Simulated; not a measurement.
**Question.** SnO in space group P4/nmm (No. 129; Sn on 2c, O on 2a) is relaxed with DFT-LDA with PAW potentials. What lattice parameters of the conventional cell result?

**Answer.** a = 3.770 Å, c = 4.662 Å.

**Question.** Give the free coordinates with the occupied sites.

**Answer.** In one choice of origin and axes:

```json
[
 {"atom": "Sn", "site": "2c", "symmetry": "4mm", "x": "0.5000", "y": "0.0000", "z": "0.2450"},
 {"atom": "O", "site": "2a", "symmetry": "-4m2", "x": "0.0000", "y": "0.0000", "z": "0.0000"}
]
```

**Question.** Is it a metal or does it have a gap at this level?

**Answer.** No gap at this level.

Measured, for comparison: gap (eV) 0.70 [temperature not stated; as given in David Waroquiers, Aurélien Lherbier, Anna Miglio et al., Physical Review B (2013), arXiv:1302.6756] against 0.00 (no spin–orbit coupling). The calculation is for a static lattice.

The cell was relaxed with LDA under the symmetry of its start; of distortions, only those at the zone centre were tested. A crystal of weakly bound layers computed without a dispersion correction: the cell and the soft elastic constants depend strongly on that. Scalar-relativistic: spin–orbit coupling is off unless named, which matters more the heavier the elements.

Potentials: the later of the program's two PAW sets.
